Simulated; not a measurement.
**H2O+ (doublet): correlated methods under varied settings at distance O1–H2 = 2.259 Å**

Aim: run H2O+ (doublet) at one geometry under a spread of methods and options, and see what each costs and gives.

The runs use an electronic-structure code, Gaussian basis; the settings change from run to run.

20 further runs of the same task are left out: 16 that didn't finish, 4 set aside as unsound or not needed.

### 1 The geometry

The geometry derives from a PBE0/def2-TZVP stationary point (not a proven minimum). One bond is set to the value named and the two fragments are kept rigid.

3 atoms, charge 1, spin multiplicity 2.

Atoms are counted from 1 here; the program's logs count them from 0.

Bond lengths: O1–H3 1.004 Å.

### 2 NEVPT2(1,2)/aug-cc-pVDZ

Input file in.yaml:

```yaml
crystal:
  periodic: [false, false, false]
  atoms:
    - {symbol: O, position_ang: [0.000000, -0.105000, 0.057448]}
    - {symbol: H, position_ang: [0.000000, 1.194335, -1.790473]}
    - {symbol: H, position_ang: [0.000000, 0.472371, 0.878588]}
basis:
  gaussian: {orbitals: aug-cc-pVDZ}
total_charge: 1
magnetization: {spin_polarized: false, initial_magnetization: 1}
hamiltonian: {pseudopotentials: {relativity: none}}
correlation: {method: sc_nevpt2, electrons: outside_noble_gas, active_space: {window: {electrons: 1, orbitals: 2}, states: [{multiplicity: 2, weights: [1, 1]}], root: 1}}
output: {forces: true}
```

Started as:

```bash
$ dft run in.yaml --threads 1 --pin off --events-out ev --progress --plain --max-ram 2393MiB
```

The program printed:

```text
Functional definition: HF
  name "HF"
  cite "Fock, Z. Phys. 61, 126 (1930) doi:10.1007/BF01340294"
  parent pbe
  exchange = exact_x
  correlation = 0
667 factors; integrals over basis functions are off by at most 1.6e-7 eV
mean field evaluation 1: about -2048.5390 eV, gradient 4.6e1 eV
mean field evaluation 2: about -2048.5389 eV, gradient 4.6e1 eV
mean field evaluation 4: about -2052.2493 eV, gradient 1.5e1 eV
mean field evaluation 8: about -2053.1342 eV, gradient 3.1e-1 eV
mean field evaluation 16: about -2052.1021 eV, gradient 8.5e0 eV
mean field evaluation 32: about -2052.3533 eV, gradient 2.7e-6 eV
mean field evaluation 64: about -2050.1550 eV, gradient 3.5e-4 eV
mean field -2053.13435723 eV, -75.4512959639 hartree, gradient 2.0e-6 eV, S^2 0.750000; 9 other end points of the search recorded, 0 dependent functions left out
reference -2053.13435723 eV, -75.4512959639 hartree; 5, 4 occupied and 36, 37 virtual orbitals, 667 factors
state -2052.24903093 eV, -75.4187608224 hartree
state -2049.44594575 eV, -75.3157493419 hartree
state -2052.24903093 eV, -75.4187608224 hartree; corrected -2057.82639404 eV, -75.6237251363 hartree
state -2049.44594575 eV, -75.3157493419 hartree; corrected -2053.83005432 eV, -75.4768623601 hartree
the calculation of the forces begins
Total energy: -2053.83005432 eV, -75.4768623601 hartree
Atom 0 at     0.000000    -0.105000     0.057448 Å, force     0.000000    -1.104690    -0.576168 eV/Å
Atom 1 at     0.000000     1.194335    -1.790473 Å, force    -0.000000     0.340045    -0.461462 eV/Å
Atom 2 at     0.000000     0.472371     0.878588 Å, force    -0.000000     0.764645     1.037630 eV/Å
Dipole moment:    -0.000000     0.128040     0.484666 e Å
```

It took 0.42 s on 1 thread of AMD EPYC 9B45, shared host.

From the report: 1 determinant; active occupations (of the averaged states) 0.50, 0.50.

### 3 CISD/cc-pVDZ

Input file in.yaml:

```yaml
crystal:
  periodic: [false, false, false]
  atoms:
    - {symbol: O, position_ang: [0.000000, -0.105000, 0.057448]}
    - {symbol: H, position_ang: [0.000000, 1.194335, -1.790473]}
    - {symbol: H, position_ang: [0.000000, 0.472371, 0.878588]}
basis:
  gaussian: {orbitals: cc-pVDZ}
total_charge: 1
magnetization: {spin_polarized: false, initial_magnetization: 1}
hamiltonian: {pseudopotentials: {relativity: scalar}}
correlation: {active_space: {ras: {orbitals: [4, 1, 19], electrons: 9, max_holes: 2, max_particles: 2}, fixed_orbitals: true}}
accuracy: high
output: {forces: true}
```

Same command.

The program printed (excerpt; [...] marks lines left out):

```text
Functional definition: HF
  name "HF"
  cite "Fock, Z. Phys. 61, 126 (1930) doi:10.1007/BF01340294"
  parent pbe
[...]
413 factors; integrals over basis functions are off by at most 3.0e-9 eV
[...]
mean field -2054.25884714 eV, -75.4926202058 hartree, gradient 1.2e-8 eV, S^2 0.750000; 10 other end points of the search recorded, 0 dependent functions left out
reference -2054.25884714 eV, -75.4926202058 hartree; 5, 4 occupied and 19, 20 virtual orbitals, 413 factors
state -2059.25038507 eV, -75.6760558412 hartree
[...]
Total energy: -2059.25038507 eV, -75.6760558412 hartree
Relativity: scalar
Atom 0 at     0.000000    -0.105000     0.057448 Å, force     0.000000     1.341044    -1.686032 eV/Å
Atom 1 at     0.000000     1.194335    -1.790473 Å, force    -0.000000    -1.324312     2.022286 eV/Å
Atom 2 at     0.000000     0.472371     0.878588 Å, force    -0.000000    -0.016732    -0.336255 eV/Å
Dipole moment:    -0.000000     0.852492    -0.635087 e Å
```

It took 0.42 s on 1 thread of AMD EPYC 9B45, shared host.

From the report: 8,814 determinants.

### 4 HF/cc-pVDZ

Input file in.yaml:

```yaml
crystal:
  periodic: [false, false, false]
  atoms:
    - {symbol: O, position_ang: [0.000000, -0.105000, 0.057448]}
    - {symbol: H, position_ang: [0.000000, 1.194335, -1.790473]}
    - {symbol: H, position_ang: [0.000000, 0.472371, 0.878588]}
basis:
  gaussian: {orbitals: cc-pVDZ}
total_charge: 1
magnetization: {spin_polarized: true, initial_magnetization: 1}
hamiltonian: {xc: hf}
scf: {lower_state_search: off}
output: {orbitals: {seedname: orbitals}}
```

Launched as before.

The program printed:

```text
Functional definition: HF
  name "HF"
  cite "Fock, Z. Phys. 61, 126 (1930) doi:10.1007/BF01340294"
  parent pbe
  exchange = exact_x
  correlation = 0
these checks for a lower state are left out or cut short: stability, starts, cluster_reference, orbital_swaps, neighbouring_geometries, increment
217 factors; integrals over basis functions are off by at most 1.6e-3 eV
mean field evaluation 1: about -2048.6742 eV, gradient 3.3e1 eV
mean field evaluation 2: about -2048.6740 eV, gradient 3.3e1 eV
mean field evaluation 4: about -2053.0848 eV, gradient 1.6e0 eV
mean field evaluation 8: about -2052.9731 eV, gradient 1.9e0 eV
mean field evaluation 16: about -2054.2141 eV, gradient 5.9e-5 eV
mean field -2054.21408293 eV, -75.4909751514 hartree, gradient 1.6e-6 eV, S^2 1.630932; 0 other end points of the search recorded, 0 dependent functions left out
reference -2054.21408293 eV, -75.4909751514 hartree; 5, 4 occupied and 19, 20 virtual orbitals, 217 factors
Total energy: -2054.21408293 eV, -75.4909751514 hartree
Checks for a lower state left out: stability, starts, cluster_reference, orbital_swaps, neighbouring_geometries, increment
```

Wall time 0.06 s (1 thread of AMD EPYC 9B45, shared host).

From the report: ⟨S²⟩ of the determinant 1.631 (pure doublet: 0.75). The determinant is far from a pure spin state, so its energy mixes those of several spin states (harmless only where they are near-degenerate, as at dissociation).

### 5 BCCD/def2-TZVP

Input file in.yaml:

```yaml
crystal:
  periodic: [false, false, false]
  atoms:
    - {symbol: O, position_ang: [0.000000, -0.105000, 0.057448]}
    - {symbol: H, position_ang: [0.000000, 1.194335, -1.790473]}
    - {symbol: H, position_ang: [0.000000, 0.472371, 0.878588]}
basis:
  gaussian: {orbitals: def2-TZVP}
total_charge: 1
magnetization: {spin_polarized: false, initial_magnetization: 1}
hamiltonian: {xc: {name: PBE0}, pseudopotentials: {relativity: scalar}}
correlation: {method: bccd, electrons: outside_noble_gas, diis_vectors: 1}
scf: {lower_state_search: off}
```

The command is unchanged.

The program printed (excerpt; [...] marks lines left out):

```text
Functional definition: PBE0
  name "PBE0"
  cite "Adamo & Barone, J. Chem. Phys. 110, 6158 (1999) doi:10.1063/1.478522"
  cite "Perdew, Burke & Ernzerhof, Phys. Rev. Lett. 77, 3865 (1996) doi:10.1103/PhysRevLett.77.3865"
  parent pbe
[...]
302 factors; integrals over basis functions are off by at most 1.1e-3 eV
[...]
mean field -2062.85560865 eV, -75.8085453642 hartree, gradient 3.3e-6 eV, S^2 0.750000; 0 other end points of the search recorded, 0 dependent functions left out
1 core orbitals not correlated: weight in the atoms' cores, before any rotation towards them, 1.000 or more for the frozen orbitals, at most 0.000 for the correlated occupied ones
reference -2054.57323608 eV, -75.5041737862 hartree; 4, 3 occupied and 38, 39 virtual orbitals, 302 factors
second order -6.33822046 eV of doubles, -0.37976732 eV of singles
cycle   1  -6.02746982 eV  change    6.6e-1 eV  update   1.9e-1
[...]
cycle  48  -6.71775915 eV  change    1.9e-6 eV  update   4.6e-6
WARN: these amplitudes may be one of several solutions (largest doubles amplitude 0.15, level shift 0.05 eV)
Total energy: -2061.29099523 eV, -75.7510468815 hartree
Relativity: scalar
Checks for a lower state left out: stability, starts, cluster_reference, orbital_swaps, neighbouring_geometries, increment
```

Run time: 0.81 s. Hardware: 1 thread of AMD EPYC 9B45, shared host.

From the report: correlation -6.7178 eV; largest double amplitude 0.15. The report flags that the cluster equations may have other roots.

### 6 CCSDT(Q)/B on UHF/cc-pVDZ

Input file in.yaml:

```yaml
crystal:
  periodic: [false, false, false]
  atoms:
    - {symbol: O, position_ang: [0.000000, -0.105000, 0.057448]}
    - {symbol: H, position_ang: [0.000000, 1.194335, -1.790473]}
    - {symbol: H, position_ang: [0.000000, 0.472371, 0.878588]}
basis:
  gaussian: {orbitals: cc-pVDZ}
total_charge: 1
magnetization: {spin_polarized: true, initial_magnetization: 1}
correlation: {method: ccsdt_q_b, electrons: outside_noble_gas, diis_vectors: 2}
scf: {lower_state_search: off}
output: {forces: true}
```

Same command.

The program printed (excerpt; [...] marks lines left out):

```text
Functional definition: HF
  name "HF"
  cite "Fock, Z. Phys. 61, 126 (1930) doi:10.1007/BF01340294"
  parent pbe
[...]
363 factors; integrals over basis functions are off by at most 1.4e-7 eV
[...]
mean field -2054.21409612 eV, -75.4909756360 hartree, gradient 1.6e-6 eV, S^2 1.630934; 0 other end points of the search recorded, 0 dependent functions left out
1 core orbitals not correlated: weight in the atoms' cores, before any rotation towards them, 1.000 or more for the frozen orbitals, at most 0.000 for the correlated occupied ones
reference -2054.21409612 eV, -75.4909756360 hartree; 4, 3 occupied and 19, 20 virtual orbitals, 363 factors
second order -3.15313583 eV of doubles, -0.00000000 eV of singles
cycle   1  -3.51670929 eV  change   -3.6e-1 eV  update   7.0e-2
[...]
cycle   5  -4.20501657 eV  change    3.3e-7 eV  update   1.2e-7
perturbative correction -0.01885559 eV, -0.0006929303 hartree
[...]
Total energy: -2058.43796828 eV, -75.6462000750 hartree
Atom 0 at     0.000000    -0.105000     0.057448 Å, force     0.000000     0.577282    -1.914148 eV/Å
Atom 1 at     0.000000     1.194335    -1.790473 Å, force     0.000000    -1.056118     1.717039 eV/Å
Atom 2 at     0.000000     0.472371     0.878588 Å, force    -0.000000     0.478836     0.197109 eV/Å
Dipole moment:    -0.000000     0.630164    -0.297291 e Å
Checks for a lower state left out: starts, cluster_reference, orbital_swaps, neighbouring_geometries, increment
```

It took 15 s on 1 thread of AMD EPYC 9B45, shared host; peak memory 0.26 GiB.

From the report: ⟨S²⟩ of the determinant 1.631 (pure doublet: 0.75); correlation -4.2239 eV; T1 0.142; largest double amplitude 0.23. The determinant is far from a pure spin state, so its energy mixes those of several spin states (harmless only where they are near-degenerate, as at dissociation).

### 7 The runs in one table

Where basis and cores are those of an earlier FCI/cc-pVDZ run (-2058.4327 eV), and the state is the same kind, the miss against it is given. † marks a result that the program doubts.

| level | correlated | functions | energy (eV) | from FCI (meV) | time |
| --- | --- | --- | --- | --- | --- |
| NEVPT2(1,2)/aug-cc-pVDZ (excited root 1 of an average) | outside noble gas | 41 | -2053.8301 |  | 0.42 s |
| CISD/cc-pVDZ (relativity set) | all | 24 | -2059.2504 |  | 0.42 s |
| HF/cc-pVDZ |  | 24 | -2054.2141 | 4218.6 | 0.06 s |
| BCCD/def2-TZVP (on PBE0 orbitals, relativity set) † | outside noble gas | 43 | -2061.2910 |  | 0.81 s |
| CCSDT(Q)/B on UHF/cc-pVDZ | outside noble gas | 24 | -2058.4380 | -5.3 | 15 s |

### 8 Summary of results

| quantity | value |
| --- | --- |
| runs | 5 |
| quickest | HF/cc-pVDZ, 0.06 s |
| slowest | CCSDT(Q)/B on UHF/cc-pVDZ, 15 s |

What this shows: Total energies in different bases, with other cores or another treatment of relativity can't be set against each other. CCSDT(Q)/B on UHF/cc-pVDZ took 242 times as long as HF/cc-pVDZ; the jobs differ in more than the method. Hartree-Fock, CASSCF and CASCI lack dynamic correlation by design.
